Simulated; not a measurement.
We consider fcc Ag, described by PBEsol (PAW).

Numerical settings: plane-wave cutoff 520 eV, 24×24×24 k mesh, Fermi–Dirac smearing 0.05 eV, no spin polarisation, scalar-relativistic PAW data made under PBE.

Energies at three volumes about the minimum:

| V (Å³/atom) | E − E_lowest (meV/atom) |
|---|---|
| 16.322 | 2.53 |
| 16.655 | 0.00 |
| 16.988 | 2.42 |

**Question.** Fit a parabola by hand: where is the minimum, what lattice constant follows, and what is the bulk modulus?

**Answer.** Slopes: (0.00 − 2.53)/(16.655 − 16.322) = -7.598 and (2.42 − 0.00)/(16.988 − 16.655) = 7.267 meV/Å³. Curvature E″ = 2 × (7.267 − (-7.598))/(16.988 − 16.322) = 44.640 meV/Å⁶. From the middle of the first interval, the slope vanishes at V0 = 16.4885 − (-7.598)/44.640 = 16.659 Å³/atom. B = V0 E″ = 16.659 × 44.640 meV/Å³ × 0.1602 GPa per meV/Å³ = 119 GPa. With 4 atoms in the cube, a = (4 × 16.659)^(1/3) = 4.054 Å. The full Birch–Murnaghan fit to all volumes gives V0 = 16.651 Å³/atom and B0 = 119 GPa.

Measured, for comparison: bulk modulus 110 GPa (corrected for temperature and zero-point phonon effects, sources range from 104 to 111; as tabulated in Levämäki et al. (2014), arXiv:1402.3671); lattice constant a 4.062 Å (static lattice: zero-point anharmonic expansion removed, sources range from 4.056 to 4.063; as tabulated in Mejia-Rodriguez and Trickey (2018), arXiv:1807.09216). Computed less measured: bulk modulus +8 % (+7 % to +14 % over the range).

The program is a code for electronic structure.
